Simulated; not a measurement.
**Rock-salt MgSe: properties by level of theory**

Reference values: lattice constant a 5.46 Å (measured, room temperature, not corrected to a static lattice; as tabulated in Lucero et al. (2012), arXiv:1111.4515); formation enthalpy -1.52 eV/atom (measured, 298 K, no zero-point or thermal correction; as tabulated in Zhang et al. (2018), doi:10.1038/s41524-018-0065-z).

```json
[
 {"level (code)": "PBE", "equilibrium lattice constant a (Å)": "5.508", "bulk modulus (GPa)": "60.6", "cohesive energy (eV/atom)": "___", "band gap (eV)": "___", "formation enthalpy (eV/atom)": "___"},
 {"level (code)": "r²SCAN", "equilibrium lattice constant a (Å)": "5.472", "bulk modulus (GPa)": "66.2", "cohesive energy (eV/atom)": "3.58", "band gap (eV)": "2.49", "formation enthalpy (eV/atom)": "-1.462"},
 {"level (code)": "B3LYP (VWN-RPA form)", "equilibrium lattice constant a (Å)": "___", "bulk modulus (GPa)": "61.1", "cohesive energy (eV/atom)": "___", "band gap (eV)": "3.11", "formation enthalpy (eV/atom)": "-1.458"}
]
```

Task: Fill in the missing entries.

Result: 
- PBE, cohesive energy (eV/atom): 3.30
- PBE, band gap (eV): 1.82
- PBE, formation enthalpy (eV/atom): -1.241
- B3LYP (VWN-RPA form), equilibrium lattice constant a (Å): 5.526
- B3LYP (VWN-RPA form), cohesive energy (eV/atom): 2.98

Differences from the reference values (errors of the level alone only where the reference is corrected to a static lattice):

```
level                 lattice constant a (%)  formation enthalpy (eV/atom)
--------------------  ----------------------  ----------------------------
PBE                                    +0.88                        +0.279
r²SCAN                                 +0.22                        +0.058
B3LYP (VWN-RPA form)                   +1.21                        +0.062
```

Nearest: lattice constant a, not ranked (reference at room or unstated temperature); formation enthalpy, not ranked (one source).

Computed values are for a static lattice. Spin–orbit coupling is included only where a level's name says +SOC; with heavier elements it mostly lowers gaps and can invert bands.  Band gaps are at the measured cell; the other properties are at each level's own equilibrium cell. Cutoffs and k meshes differ between the levels. The program's density-functional and Hartree–Fock values are scalar-relativistic unless marked +SOC, with PAW data made under PBE.

The program's density-functional and Hartree–Fock values are scalar-relativistic unless marked +SOC, with PAW data made under PBE.

Differences are worked out from the printed values.

Free atoms are spin-polarised, in the lowest state found; at levels without +SOC their spin–orbit coupling is left out.

Computed values are for the static lattice.
